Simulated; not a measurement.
# H₂Cl (doublet): the correlation ladder at distance H1–H2 along a hydrogen transfer = 0.880 Å, 6-31G, part 2 of 2

Gaussian basis; 6-31G, core rule «outside noble gas», up to 5 orbitals frozen.

**14. CASSCF and MRCISD+Q, 9 electrons in 6 orbitals**

in.yaml reads:

```yaml
crystal:
  periodic: [false, false, false]
  atoms:
    - {symbol: H, position_ang: [0.000000, 0.000000, -1.097000]}
    - {symbol: H, position_ang: [0.000000, 0.000000, -0.217000]}
    - {symbol: Cl, position_ang: [0.000000, 0.000000, 1.314000]}
basis:
  gaussian: {orbitals: 6-31G}
magnetization: {spin_polarized: false, initial_magnetization: 1}
correlation: {method: fic_mrcisd_q, electrons: outside_noble_gas, active_space: {window: {electrons: 9, orbitals: 6}, shells: [{species: Cl, l: s, shell: 3}, {species: Cl, l: p, shell: 3}, {species: H, l: s, shell: 1}]}}
```

On the command line:

```console
dft run in.yaml --threads 1 --pin off --events-out ev --progress --plain --max-ram 2393MiB
```

The log of the run, shortened:

```text
Functional definition: HF
  name "HF"
  cite "Fock, Z. Phys. 61, 126 (1930) doi:10.1007/BF01340294"
  parent pbe
[...]
314 factors; integrals over basis functions are off by at most 1.3e-7 eV
[...]
mean field -12531.40119325 eV, -460.5204997633 hartree, gradient 7.3e-7 eV, S^2 0.750000; 2 other end points of the search recorded, 0 dependent functions left out
reference -12531.40119325 eV, -460.5204997633 hartree; 10, 9 occupied and 7, 8 virtual orbitals, 314 factors
state -12532.20287468 eV, -460.5499610124 hartree
contracted CI cycle   1: correlation 0.00000000 eV, 0.0000000000 hartree, residual 8.06e0 eV
contracted CI cycle   2: correlation -1.09002186 eV, -0.0400575644 hartree, residual 1.56e0 eV
contracted CI cycle   3: correlation -1.13804534 eV, -0.0418223947 hartree, residual 3.34e-1 eV
contracted CI cycle   4: correlation -1.14030124 eV, -0.0419052978 hartree, residual 7.46e-2 eV
contracted CI cycle   5: correlation -1.14042305 eV, -0.0419097741 hartree, residual 1.40e-2 eV
contracted CI cycle   6: correlation -1.14042617 eV, -0.0419098887 hartree, residual 3.26e-3 eV
contracted CI cycle   7: correlation -1.14042634 eV, -0.0419098948 hartree, residual 6.83e-4 eV
state -12532.20287468 eV, -460.5499610124 hartree; corrected -12533.36773531 eV, -460.5927688508 hartree
Total energy: -12533.36773531 eV, -460.5927688508 hartree
Checks for a lower state left out: starts, orbital_swaps
```

Wall time 0.51 s (1 thread of Arm Neoverse V1, shared host).

From the report: 32 determinants; active occupations 2.00, 2.00, 2.00, 1.96, 1.00, 0.04.

**15. CASSCF and NEVPT2, 9 electrons in 6 orbitals**

in.yaml reads:

```yaml
crystal:
  periodic: [false, false, false]
  atoms:
    - {symbol: H, position_ang: [0.000000, 0.000000, -1.097000]}
    - {symbol: H, position_ang: [0.000000, 0.000000, -0.217000]}
    - {symbol: Cl, position_ang: [0.000000, 0.000000, 1.314000]}
basis:
  gaussian: {orbitals: 6-31G}
magnetization: {spin_polarized: false, initial_magnetization: 1}
correlation: {method: sc_nevpt2, electrons: outside_noble_gas, active_space: {window: {electrons: 9, orbitals: 6}, shells: [{species: Cl, l: s, shell: 3}, {species: Cl, l: p, shell: 3}, {species: H, l: s, shell: 1}]}}
```

Launched as before.

The log of the run:

```text
Functional definition: HF
  name "HF"
  cite "Fock, Z. Phys. 61, 126 (1930) doi:10.1007/BF01340294"
  parent pbe
  exchange = exact_x
  correlation = 0
314 factors; integrals over basis functions are off by at most 1.3e-7 eV
mean field evaluation 1: about -12530.8126 eV, gradient 9.2e0 eV
mean field evaluation 2: about -12530.8142 eV, gradient 9.2e0 eV
mean field evaluation 4: about -12531.3707 eV, gradient 7.8e-1 eV
mean field evaluation 8: about -12531.4012 eV, gradient 2.9e-2 eV
mean field evaluation 16: about -12530.6509 eV, gradient 4.1e0 eV
mean field -12531.40119325 eV, -460.5204997633 hartree, gradient 7.3e-7 eV, S^2 0.750000; 2 other end points of the search recorded, 0 dependent functions left out
reference -12531.40119325 eV, -460.5204997633 hartree; 10, 9 occupied and 7, 8 virtual orbitals, 314 factors
state -12532.20287468 eV, -460.5499610124 hartree
state -12532.20287468 eV, -460.5499610124 hartree; corrected -12533.06614065 eV, -460.5816854515 hartree
Total energy: -12533.06614065 eV, -460.5816854515 hartree
Checks for a lower state left out: starts, orbital_swaps
```

It took 0.18 s on 1 thread of Arm Neoverse V1, shared host.

From the report: 32 determinants; active occupations 2.00, 2.00, 2.00, 1.96, 1.00, 0.04.

**16. Full CI**

in.yaml reads:

```yaml
crystal:
  periodic: [false, false, false]
  atoms:
    - {symbol: H, position_ang: [0.000000, 0.000000, -1.097000]}
    - {symbol: H, position_ang: [0.000000, 0.000000, -0.217000]}
    - {symbol: Cl, position_ang: [0.000000, 0.000000, 1.314000]}
basis:
  gaussian: {orbitals: 6-31G}
magnetization: {spin_polarized: false, initial_magnetization: 1}
correlation: {method: fci, electrons: outside_noble_gas}
```

Same command.

The log of the run:

```text
Functional definition: HF
  name "HF"
  cite "Fock, Z. Phys. 61, 126 (1930) doi:10.1007/BF01340294"
  parent pbe
  exchange = exact_x
  correlation = 0
314 factors; integrals over basis functions are off by at most 1.3e-7 eV
mean field evaluation 1: about -12530.8126 eV, gradient 9.2e0 eV
mean field evaluation 2: about -12530.8142 eV, gradient 9.2e0 eV
mean field evaluation 4: about -12531.3707 eV, gradient 7.8e-1 eV
mean field evaluation 8: about -12531.4012 eV, gradient 2.9e-2 eV
mean field evaluation 16: about -12530.6509 eV, gradient 4.1e0 eV
mean field -12531.40119325 eV, -460.5204997633 hartree, gradient 7.3e-7 eV, S^2 0.750000; 2 other end points of the search recorded, 0 dependent functions left out
5 core orbitals not correlated: weight in the atoms' cores, before any rotation towards them, 1.000 or more for the frozen orbitals, at most 0.000 for the correlated occupied ones
reference -12531.40119325 eV, -460.5204997633 hartree; 5, 4 occupied and 7, 8 virtual orbitals, 314 factors
state -12533.38560679 eV, -460.5934256156 hartree
Total energy: -12533.38560679 eV, -460.5934256156 hartree
```

Run time: 1.3 s. Hardware: 1 thread of Arm Neoverse V1, shared host.

From the report: 97,616 determinants, symmetry A1.

**17. Natural occupations**

Natural occupations of the FCI state about the gap (report; correlated orbitals 1 to 10): 1.992, 1.988, 1.988, 1.960, 1.000, 0.034, 0.011, 0.011, 0.008, 0.004. The count of effectively unpaired electrons, Σ n²(2 − n)², is 1.01; a single determinant of this spin has 1.

**18. All levels against the top one**

The yardstick is full CI for this spin, exact in this basis with these frozen cores. Rows without a time come out of other runs: HF, MP2 and CCSD of CCSD(T), CCSDT of CCSDT(Q), CASSCF and MRCISD of the multireference runs.

Differences are taken before rounding.

| method | energy from the lowest RHF (meV) | from FCI (meV) | time |
| --- | --- | --- | --- |
| RHF | 0.0 | +1984.5 |  |
| UHF | -251.7 | +1732.8 |  |
| RMP2 | -1563.6 | +420.9 |  |
| UMP2 | -1574.4 | +410.1 |  |
| CISD | -1908.8 | +75.7 | 0.21 s |
| RCCSD | -1963.0 | +21.6 |  |
| UCCSD | -1965.4 | +19.1 |  |
| RCCSD(T) | -1979.8 | +4.7 | 0.36 s |
| UCCSD(T) | -1980.0 | +4.5 | 0.33 s |
| BCCD(T) | -1979.7 | +4.9 | 0.45 s |
| RCCSDT | -1983.6 | +0.9 |  |
| UCCSDT | -1983.8 | +0.7 |  |
| CISDTQ | -1983.0 | +1.5 | 0.96 s |
| RCCSDT(Q) | -1984.3 | +0.2 | 2.7 s |
| UCCSDT(Q) | -1984.4 | +0.1 | 3 s |
| RCCSDTQ | -1984.4 | +0.1 | 16 s |
| UCCSDTQ | -1984.5 | 0.0 | 15 s |
| CASSCF pair | -761.7 | +1222.9 |  |
| NEVPT2 pair | -1778.7 | +205.8 | 0.15 s |
| MRCISD pair | -1939.2 | +45.3 |  |
| MRCISD+Q pair | -1965.4 | +19.1 | 0.3 s |
| CASSCF valence | -801.8 | +1182.7 |  |
| NEVPT2 valence | -1665.0 | +319.5 | 0.18 s |
| MRCISD valence | -1942.2 | +42.3 |  |
| MRCISD+Q valence | -1966.6 | +17.9 | 0.51 s |
| FCI | -1984.5 | 0 | 1.3 s |

Among the levels timed on like hardware and quicker than the yardstick, those that no quicker one beats, quickest first: NEVPT2 pair (0.15 s, +205.8 meV); CISD (0.21 s, +75.7 meV); MRCISD+Q pair (0.3 s, +19.1 meV); UCCSD(T) (0.33 s, +4.5 meV); CISDTQ (0.96 s, +1.5 meV). Runs this short are mostly start-up, so their order is noise.

**19. What came out**

The summary covers parts 1 to 2.

```
                         quantity                                                                                                                                                       value
         FCI below the RHF energy                                                                                                                                                  -1.9845 eV
                    RMP2 from FCI                                                                                                                                                  +420.9 meV
                    UMP2 from FCI                                                                                                                                                  +410.1 meV
                   RCCSD from FCI                                                                                                                                                   +21.6 meV
                RCCSD(T) from FCI                                                                                                                                                    +4.7 meV
                UCCSD(T) from FCI                                                                                                                                                    +4.5 meV
               RCCSDT(Q) from FCI                                                                                                                                                    +0.2 meV
               UCCSDT(Q) from FCI                                                                                                                                                    +0.1 meV
             NEVPT2 pair from FCI                                                                                                                                                  +205.8 meV
           MRCISD+Q pair from FCI                                                                                                                                                   +19.1 meV
          NEVPT2 valence from FCI                                                                                                                                                  +319.5 meV
levels within 1 kcal/mol (43 meV)  RCCSD, UCCSD, RCCSD(T), UCCSD(T), BCCD(T), RCCSDT, UCCSDT, CISDTQ, RCCSDT(Q), UCCSDT(Q), RCCSDTQ, UCCSDTQ, MRCISD+Q pair, MRCISD valence, MRCISD+Q valence
                    T1 diagnostic                                                                                                                                                       0.024
   effectively unpaired electrons                                                                                                                                                        1.01
```

RCCSD(T) misses by +4.7 meV, 0.2 % of the correlation energy. One determinant dominates. Of the multireference levels listed MRCISD+Q valence comes nearest in total energy (+17.9 meV), which doesn't show that its space is the better one. These misses are within one basis, not against nature; the frozen cores of restricted and unrestricted runs differ, which can shift their rows.
